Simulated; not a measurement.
# BO (doublet): one geometry, many settings at distance B1–O2 = 1.201 Å

What do other methods and options give for BO (doublet) at this geometry, and how long do they take?

Program: an electronic-structure code, Gaussian basis. Level of theory: the settings change from run to run. These are calculated values, not measurements.

22 further runs of the same task are left out: 4 for a known fault of the program, 15 that didn't finish, 3 set aside as unsound or not needed.

**1. The geometry**

The geometry derives from a PBE0/def2-TZVP stationary point (not a proven minimum). One bond is set to the value named and the two fragments are kept rigid.

2 atoms, charge 0, spin multiplicity 2.

Atoms are counted from 1 here; the program's logs count them from 0.

Bond lengths: B1–O2 1.201 Å.

**2. MP2 on UHF/def2-SVP**

The input, in.yaml:

```yaml
crystal:
  periodic: [false, false, false]
  atoms:
    - {symbol: B, position_ang: [0.000000, 0.000000, 0.000000]}
    - {symbol: O, position_ang: [0.000000, 0.000000, 1.200581]}
basis:
  gaussian: {orbitals: def2-SVP}
magnetization: {spin_polarized: true, initial_magnetization: 1}
correlation: {method: mp2, electrons: outside_noble_gas}
output: {forces: true}
```

Run with:

```
dft run in.yaml --threads 1 --pin off --events-out ev --progress --plain --max-ram 2393MiB
```

The program printed:

```text
Functional definition: HF
  name "HF"
  cite "Fock, Z. Phys. 61, 126 (1930) doi:10.1007/BF01340294"
  parent pbe
  exchange = exact_x
  correlation = 0
274 factors; integrals over basis functions are off by at most 1.1e-3 eV
mean field evaluation 1: about -2701.9880 eV, gradient 2.8e1 eV
mean field evaluation 2: about -2701.9910 eV, gradient 2.8e1 eV
mean field evaluation 4: about -2705.6855 eV, gradient 2.9e0 eV
mean field evaluation 8: about -2705.9432 eV, gradient 3.4e-1 eV
mean field evaluation 16: about -2703.1334 eV, gradient 7.6e-4 eV
mean field -2705.94999876 eV, -99.4418282955 hartree, gradient 1.4e-6 eV, S^2 0.805566; 3 other end points of the search recorded, 0 dependent functions left out
2 core orbitals not correlated: weight in the atoms' cores, before any rotation towards them, 1.000 or more for the frozen orbitals, at most 0.000 for the correlated occupied ones
reference -2705.94999876 eV, -99.4418282955 hartree; 5, 4 occupied and 21, 22 virtual orbitals, 274 factors
second order -6.50994793 eV of doubles, -0.00000000 eV of singles
the calculation of the forces begins
mean field evaluation 32: about -2705.9500 eV, gradient 1.4e-6 eV
Total energy: -2712.45994669 eV, -99.6810644693 hartree
Atom 0 at     0.000000     0.000000     0.000000 Å, force    -0.000000     0.000000    -0.939328 eV/Å
Atom 1 at     0.000000     0.000000     1.200581 Å, force     0.000000    -0.000000     0.939328 eV/Å
Dipole moment:    -0.000000     0.000000    -0.447826 e Å
```

It took 0.21 s on 1 thread of Arm Neoverse V1, shared host.

From the report: ⟨S²⟩ of the determinant 0.806 (pure doublet: 0.75).

**3. NEVPT2(1,4)/STO-3G**

The input, in.yaml:

```yaml
crystal:
  periodic: [false, false, false]
  atoms:
    - {symbol: B, position_ang: [0.000000, 0.000000, 0.000000]}
    - {symbol: O, position_ang: [0.000000, 0.000000, 1.200581]}
basis:
  gaussian: {orbitals: STO-3G}
magnetization: {spin_polarized: false, initial_magnetization: 1}
correlation: {method: sc_nevpt2, electrons: outside_noble_gas, active_space: {window: {electrons: 1, orbitals: 4}}}
accuracy: high
```

Same command.

The program printed:

```text
Functional definition: HF
  name "HF"
  cite "Fock, Z. Phys. 61, 126 (1930) doi:10.1007/BF01340294"
  parent pbe
  exchange = exact_x
  correlation = 0
150 factors; integrals over basis functions are off by at most 2.8e-8 eV
mean field evaluation 1: about -2667.7329 eV, gradient 2.8e1 eV
mean field evaluation 2: about -2667.7505 eV, gradient 2.8e1 eV
mean field evaluation 4: about -2670.9343 eV, gradient 3.8e0 eV
mean field evaluation 8: about -2671.1856 eV, gradient 4.9e-2 eV
mean field evaluation 16: about -2668.1213 eV, gradient 1.7e-1 eV
mean field evaluation 32: about -2668.0279 eV, gradient 3.8e0 eV
mean field -2671.18271454 eV, -98.1641541667 hartree, gradient 5.7e-8 eV, S^2 0.750000; 5 other end points of the search recorded, 0 dependent functions left out
reference -2671.18271454 eV, -98.1641541667 hartree; 7, 6 occupied and 3, 4 virtual orbitals, 150 factors
state -2671.18271454 eV, -98.1641541667 hartree
state -2671.18271454 eV, -98.1641541667 hartree; corrected -2673.69172502 eV, -98.2563586012 hartree
Total energy: -2673.69172502 eV, -98.2563586012 hartree
```

It took 0.12 s on 1 thread of Arm Neoverse V1, shared host.

From the report: 2 determinants; active occupations 1.00, 0.00, 0.00, 0.00.

**4. CISDT/6-31G**

The input, in.yaml:

```yaml
crystal:
  periodic: [false, false, false]
  atoms:
    - {symbol: B, position_ang: [0.000000, 0.000000, 0.000000]}
    - {symbol: O, position_ang: [0.000000, 0.000000, 1.200581]}
basis:
  gaussian: {orbitals: 6-31G}
magnetization: {spin_polarized: false, initial_magnetization: 1}
correlation: {active_space: {ras: {orbitals: [4, 1, 11], electrons: 9, max_holes: 3, max_particles: 3}, fixed_orbitals: true}}
```

Launched as before.

The program printed:

```text
Functional definition: HF
  name "HF"
  cite "Fock, Z. Phys. 61, 126 (1930) doi:10.1007/BF01340294"
  parent pbe
  exchange = exact_x
  correlation = 0
201 factors; integrals over basis functions are off by at most 1.1e-4 eV
mean field evaluation 1: about -2702.7247 eV, gradient 3.8e1 eV
mean field evaluation 2: about -2702.7296 eV, gradient 3.8e1 eV
mean field evaluation 4: about -2706.5088 eV, gradient 4.2e0 eV
mean field evaluation 8: about -2706.6900 eV, gradient 9.9e-2 eV
mean field evaluation 16: about -2703.7505 eV, gradient 3.3e0 eV
mean field evaluation 32: about -2703.8325 eV, gradient 1.9e-1 eV
mean field -2706.69000392 eV, -99.4690229836 hartree, gradient 2.5e-6 eV, S^2 0.750000; 5 other end points of the search recorded, 0 dependent functions left out
reference -2706.69000392 eV, -99.4690229836 hartree; 7, 6 occupied and 11, 12 virtual orbitals, 201 factors
state -2711.47620948 eV, -99.6449127938 hartree
Total energy: -2711.47620948 eV, -99.6449127938 hartree
```

Wall time 0.99 s (1 thread of Arm Neoverse V1, shared host).

From the report: 18,988 determinants.

**5. MP2 on UHF/6-31G**

The input, in.yaml:

```yaml
crystal:
  periodic: [false, false, false]
  atoms:
    - {symbol: B, position_ang: [0.000000, 0.000000, 0.000000]}
    - {symbol: O, position_ang: [0.000000, 0.000000, 1.200581]}
basis:
  gaussian: {orbitals: 6-31G}
magnetization: {spin_polarized: true, initial_magnetization: 1}
correlation: {method: mp2, electrons: outside_noble_gas}
output: {forces: true}
```

The command is unchanged.

The program printed:

```text
Functional definition: HF
  name "HF"
  cite "Fock, Z. Phys. 61, 126 (1930) doi:10.1007/BF01340294"
  parent pbe
  exchange = exact_x
  correlation = 0
201 factors; integrals over basis functions are off by at most 1.1e-4 eV
mean field evaluation 1: about -2702.7214 eV, gradient 2.8e1 eV
mean field evaluation 2: about -2702.7272 eV, gradient 2.8e1 eV
mean field evaluation 4: about -2706.5211 eV, gradient 2.8e0 eV
mean field evaluation 8: about -2706.8239 eV, gradient 3.5e-1 eV
mean field evaluation 16: about -2706.8334 eV, gradient 2.1e-6 eV
mean field evaluation 32: about -2706.8334 eV, gradient 2.1e-6 eV
mean field -2706.83337471 eV, -99.4742917629 hartree, gradient 2.1e-6 eV, S^2 0.838882; 3 other end points of the search recorded, 0 dependent functions left out
2 core orbitals not correlated: weight in the atoms' cores, before any rotation towards them, 1.000 or more for the frozen orbitals, at most 0.000 for the correlated occupied ones
reference -2706.83337471 eV, -99.4742917629 hartree; 5, 4 occupied and 11, 12 virtual orbitals, 201 factors
second order -4.68687365 eV of doubles, -0.00000000 eV of singles
the calculation of the forces begins
Total energy: -2711.52024836 eV, -99.6465311927 hartree
Atom 0 at     0.000000     0.000000     0.000000 Å, force     0.000000    -0.000000    -3.179201 eV/Å
Atom 1 at     0.000000     0.000000     1.200581 Å, force    -0.000000    -0.000000     3.179201 eV/Å
Dipole moment:    -0.000000    -0.000000    -0.500922 e Å
```

Run time: 0.15 s. Hardware: 1 thread of Arm Neoverse V1, shared host.

From the report: ⟨S²⟩ of the determinant 0.839 (pure doublet: 0.75).

**6. NEVPT2(5,3)/cc-pVDZ**

The input, in.yaml:

```yaml
crystal:
  periodic: [false, false, false]
  atoms:
    - {symbol: B, position_ang: [0.000000, 0.000000, 0.000000]}
    - {symbol: O, position_ang: [0.000000, 0.000000, 1.200581]}
basis:
  gaussian: {orbitals: cc-pVDZ}
magnetization: {spin_polarized: false, initial_magnetization: 1}
correlation: {method: sc_nevpt2, electrons: outside_noble_gas, active_space: {window: {electrons: 5, orbitals: 3}}}
```

The command is unchanged.

The program printed:

```text
Functional definition: HF
  name "HF"
  cite "Fock, Z. Phys. 61, 126 (1930) doi:10.1007/BF01340294"
  parent pbe
  exchange = exact_x
  correlation = 0
260 factors; integrals over basis functions are off by at most 8.1e-4 eV
mean field evaluation 1: about -2704.4036 eV, gradient 3.7e1 eV
mean field evaluation 2: about -2704.4059 eV, gradient 3.7e1 eV
mean field evaluation 4: about -2707.9908 eV, gradient 4.1e0 eV
mean field evaluation 8: about -2708.1648 eV, gradient 8.1e-2 eV
mean field evaluation 16: about -2705.4494 eV, gradient 1.5e-1 eV
mean field evaluation 32: about -2705.4495 eV, gradient 3.1e-4 eV
mean field -2708.16486509 eV, -99.5232231321 hartree, gradient 2.9e-6 eV, S^2 0.750000; 5 other end points of the search recorded, 0 dependent functions left out
reference -2708.16486509 eV, -99.5232231321 hartree; 7, 6 occupied and 21, 22 virtual orbitals, 260 factors
state -2708.16486509 eV, -99.5232231321 hartree
state -2708.16486509 eV, -99.5232231321 hartree; corrected -2714.33977569 eV, -99.7501469111 hartree
WARN: 2 active orbitals are nearly empty or full. The corrections depend on them more than the energy does, and are more stable in an active space without them
Total energy: -2714.33977569 eV, -99.7501469111 hartree
```

Wall time 0.33 s (1 thread of Arm Neoverse V1, shared host).

From the report: 1 determinant; active occupations 2.00, 2.00, 1.00. The report marks this result as in doubt.

[end of part 1 of 2]
